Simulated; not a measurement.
**H₂O (triplet): correlated methods under varied settings at distance H1–H2 along a hydrogen transfer = 0.818 Å**

What do other methods and options give for H₂O (triplet) at this geometry, and how long do they take?

Computed with an electronic-structure code, Gaussian basis. Level: the settings change from run to run.

4 further runs of the same task are left out: 1 for a mislabelled method, 3 that didn't finish.

### 1 The geometry

The geometry derives from fragments relaxed apart (PBE0/def2-TZVP) and kept rigid, so it is no stationary point. A hydrogen atom is moved between rigid fragments.

3 atoms, charge 0, spin multiplicity 3.

Atoms are counted from 1 here; the program's logs count them from 0.

Bond lengths: H1–H2 0.818 Å.

Geometry (Å):

```xyz
3
H2O
H     0.0000    0.0000   -1.0223
H     0.0000    0.0000   -0.2043
O     0.0000    0.0000    1.2267
```

### 2 CCSD(T) on ROHF/6-31G*

in.yaml

```yaml
crystal:
  periodic: [false, false, false]
  atoms:
    - {symbol: H, position_ang: [0.000000, 0.000000, -1.022333]}
    - {symbol: H, position_ang: [0.000000, 0.000000, -0.204333]}
    - {symbol: O, position_ang: [0.000000, 0.000000, 1.226667]}
basis:
  gaussian: {orbitals: "6-31G*"}
magnetization: {spin_polarized: false, initial_magnetization: 2}
hamiltonian: {pseudopotentials: {relativity: none}}
correlation: {method: ccsd_t, electrons: valence}
scf: {lower_state_search: light}
output: {forces: true}
```

Command:

```console
$ dft run in.yaml --threads 1 --pin off --events-out ev --progress --plain --max-ram 2393MiB
```

Log, shortened:

```text
Functional definition: HF
  name "HF"
  cite "Fock, Z. Phys. 61, 126 (1930) doi:10.1007/BF01340294"
  parent pbe
[...]
189 factors; integrals over basis functions are off by at most 1.1e-3 eV
[...]
mean field -2064.49514010 eV, -75.8687970338 hartree, gradient 1.8e-6 eV, S^2 2.000000; 9 other end points of the search recorded, 0 dependent functions left out
[...]
determinant -2064.49514010 eV, -75.8687970338 hartree, with singles and doubles -2068.67990868 eV, -76.0225844423 hartree
determinant -2064.12991424 eV, -75.8553752309 hartree, with singles and doubles -2068.02699148 eV, -75.9985901779 hartree
1 core orbitals not correlated: weight in the atoms' cores, before any rotation towards them, 1.000 or more for the frozen orbitals, at most 0.000 for the correlated occupied ones
reference -2064.49514010 eV, -75.8687970338 hartree; 5, 3 occupied and 13, 15 virtual orbitals, 189 factors
second order -3.35530746 eV of doubles, -0.12680346 eV of singles
cycle   1  -4.18485143 eV  change   -8.3e-5 eV  update   5.3e-4
[...]
cycle  10  -4.18532610 eV  change   -3.0e-7 eV  update   7.8e-8
perturbative correction -0.04199303 eV, -0.0015432155 hartree
[...]
Total energy: -2068.72245924 eV, -76.0241481466 hartree
Atom 0 at     0.000000     0.000000    -1.022333 Å, force    -0.000000    -0.000000     0.843290 eV/Å
Atom 1 at     0.000000     0.000000    -0.204333 Å, force     0.000000    -0.000000    -2.201114 eV/Å
Atom 2 at     0.000000     0.000000     1.226667 Å, force    -0.000000    -0.000000     1.357824 eV/Å
Dipole moment:     0.000000    -0.000000    -0.080775 e Å
```

Run time: 0.45 s. Hardware: 1 thread of Arm Neoverse V2, shared host.

From the report: correlation -4.2273 eV; T1 0.033; largest double amplitude 0.08.

### 3 CASSCF(4,5)/def2-mTZVP

in.yaml

```yaml
crystal:
  periodic: [false, false, false]
  atoms:
    - {symbol: H, position_ang: [0.000000, 0.000000, -1.022333]}
    - {symbol: H, position_ang: [0.000000, 0.000000, -0.204333]}
    - {symbol: O, position_ang: [0.000000, 0.000000, 1.226667]}
basis:
  gaussian: {orbitals: def2-mTZVP}
magnetization: {spin_polarized: false, initial_magnetization: 2}
correlation: {active_space: {window: {electrons: 4, orbitals: 5}, states: [{multiplicity: 3, weights: [1, 1]}, {multiplicity: 5, weights: [1]}], root: 1}}
```

Launched as before.

Log:

```text
Functional definition: HF
  name "HF"
  cite "Fock, Z. Phys. 61, 126 (1930) doi:10.1007/BF01340294"
  parent pbe
  exchange = exact_x
  correlation = 0
437 factors; integrals over basis functions are off by at most 1.5e-7 eV
mean field evaluation 1: about -2063.9595 eV, gradient 9.2e0 eV
mean field evaluation 2: about -2063.9594 eV, gradient 9.2e0 eV
mean field evaluation 4: about -2065.2294 eV, gradient 2.5e0 eV
mean field evaluation 8: about -2065.3559 eV, gradient 2.7e-1 eV
mean field evaluation 16: about -2065.3564 eV, gradient 9.7e-5 eV
mean field evaluation 32: about -2065.0032 eV, gradient 4.3e-1 eV
mean field evaluation 64: about -2064.9744 eV, gradient 5.9e0 eV
mean field -2065.35639538 eV, -75.9004475812 hartree, gradient 2.5e-6 eV, S^2 2.000000; 9 other end points of the search recorded, 0 dependent functions left out
reference -2065.35639538 eV, -75.9004475812 hartree; 6, 4 occupied and 24, 26 virtual orbitals, 437 factors
state -2065.54886316 eV, -75.9075206417 hartree
state -2065.06269443 eV, -75.8896542704 hartree
state -2053.88866784 eV, -75.4790163672 hartree
Total energy: -2065.06269443 eV, -75.8896542704 hartree
```

Wall time 1 s (1 thread of Arm Neoverse V2, shared host).

From the report: 100 determinants; active occupations (of the averaged states) 1.33, 1.32, 1.00, 0.33, 0.01.

### 4 BCCD(T) on ROHF/6-31G

in.yaml

```yaml
crystal:
  periodic: [false, false, false]
  atoms:
    - {symbol: H, position_ang: [0.000000, 0.000000, -1.022333]}
    - {symbol: H, position_ang: [0.000000, 0.000000, -0.204333]}
    - {symbol: O, position_ang: [0.000000, 0.000000, 1.226667]}
basis:
  gaussian: {orbitals: 6-31G}
magnetization: {spin_polarized: false, initial_magnetization: 2}
hamiltonian: {pseudopotentials: {relativity: scalar}}
correlation: {method: bccd_t, electrons: outside_noble_gas}
accuracy: high
```

Same command.

Log, shortened:

```text
Functional definition: HF
  name "HF"
  cite "Fock, Z. Phys. 61, 126 (1930) doi:10.1007/BF01340294"
  parent pbe
[...]
222 factors; integrals over basis functions are off by at most 5.6e-9 eV
[...]
mean field -2065.78347715 eV, -75.9161425470 hartree, gradient 1.4e-8 eV, S^2 2.000000; 8 other end points of the search recorded, 0 dependent functions left out
[...]
determinant -2065.78347715 eV, -75.9161425470 hartree, with singles and doubles -2068.36744229 eV, -76.0111015142 hartree
determinant -2065.40945925 eV, -75.9023976426 hartree, with singles and doubles -2067.72351846 eV, -75.9874377500 hartree
1 core orbitals not correlated: weight in the atoms' cores, before any rotation towards them, 1.000 or more for the frozen orbitals, at most 0.000 for the correlated occupied ones
reference -2065.78347715 eV, -75.9161425470 hartree; 5, 3 occupied and 7, 9 virtual orbitals, 222 factors
second order -1.99104395 eV of doubles, -0.06832149 eV of singles
cycle   1  -2.58413552 eV  change   -1.7e-4 eV  update   6.8e-3
[...]
cycle  20  -2.58063452 eV  change  -2.3e-10 eV  update  1.3e-10
perturbative correction -0.02291614 eV, -0.0008421527 hartree
Total energy: -2068.38702782 eV, -76.0118212692 hartree
Relativity: scalar
```

It took 0.42 s on 1 thread of Arm Neoverse V2, shared host.

From the report: correlation -2.6036 eV; largest double amplitude 0.08.

### 5 MRCISD+Q(8,7)/6-31G

in.yaml, as its differences from that of step 4:

```diff
@@ -9,4 +9,4 @@
 magnetization: {spin_polarized: false, initial_magnetization: 2}
-hamiltonian: {pseudopotentials: {relativity: scalar}}
-correlation: {method: bccd_t, electrons: outside_noble_gas}
+correlation: {method: fic_mrcisd_q, electrons: all, active_space: {window: {electrons: 8, orbitals: 7}}}
 accuracy: high
+scf: {lower_state_search: off}
```

The command is unchanged.

Log, shortened:

```text
Functional definition: HF
  name "HF"
  cite "Fock, Z. Phys. 61, 126 (1930) doi:10.1007/BF01340294"
  parent pbe
[...]
222 factors; integrals over basis functions are off by at most 4.0e-9 eV
[...]
mean field -2064.44679301 eV, -75.8670203109 hartree, gradient 1.4e-8 eV, S^2 2.000000; 0 other end points of the search recorded, 0 dependent functions left out
reference -2064.44679301 eV, -75.8670203109 hartree; 6, 4 occupied and 7, 9 virtual orbitals, 222 factors
state -2065.26750347 eV, -75.8971808640 hartree
contracted CI cycle   1: correlation 0.00000000 eV, 0.0000000000 hartree, residual 1.32e1 eV
contracted CI cycle   2: correlation -1.67788296 eV, -0.0616610616 hartree, residual 2.47e0 eV
contracted CI cycle   3: correlation -1.74307428 eV, -0.0640567984 hartree, residual 5.93e-1 eV
contracted CI cycle   4: correlation -1.74747860 eV, -0.0642186539 hartree, residual 1.61e-1 eV
contracted CI cycle   5: correlation -1.74768198 eV, -0.0642261280 hartree, residual 3.27e-2 eV
contracted CI cycle   6: correlation -1.74768907 eV, -0.0642263887 hartree, residual 6.03e-3 eV
contracted CI cycle   7: correlation -1.74768938 eV, -0.0642264001 hartree, residual 1.11e-3 eV
contracted CI cycle   8: correlation -1.74768939 eV, -0.0642264005 hartree, residual 2.77e-4 eV
contracted CI cycle   9: correlation -1.74768939 eV, -0.0642264005 hartree, residual 5.60e-5 eV
contracted CI cycle  10: correlation -1.74768939 eV, -0.0642264005 hartree, residual 1.01e-5 eV
state -2065.26750347 eV, -75.8971808640 hartree; corrected -2067.05167758 eV, -75.9627480530 hartree
Total energy: -2067.05167758 eV, -75.9627480530 hartree
Checks for a lower state left out: stability, starts, cluster_reference, orbital_swaps, neighbouring_geometries, increment
```

It took 0.81 s on 1 thread of Arm Neoverse V2, shared host.

From the report: 300 determinants; active occupations 2.00, 2.00, 1.96, 1.00, 1.00, 0.03, 0.00.

### 6 All runs side by side

```
                                                level         correlated  functions  energy (eV)    time
                               CCSD(T) on ROHF/6-31G*            valence         19   -2068.7225  0.45 s
CASSCF(4,5)/def2-mTZVP (excited root 1 of an average)                            30   -2065.0627     1 s
               BCCD(T) on ROHF/6-31G (relativity set)  outside noble gas         13   -2068.3870  0.42 s
                                  MRCISD+Q(8,7)/6-31G                all         13   -2067.0517  0.81 s
```

### 7 Outcome

| quantity | value |
| --- | --- |
| runs | 4 |
| quickest | BCCD(T) on ROHF/6-31G (relativity set), 0.42 s |
| slowest | CASSCF(4,5)/def2-mTZVP (excited root 1 of an average), 1 s |

**Reading.** Total energies in different bases, with other cores or another treatment of relativity can't be set against each other. CASSCF(4,5)/def2-mTZVP (excited root 1 of an average) took 2 times as long as BCCD(T) on ROHF/6-31G (relativity set); the jobs differ in more than the method.
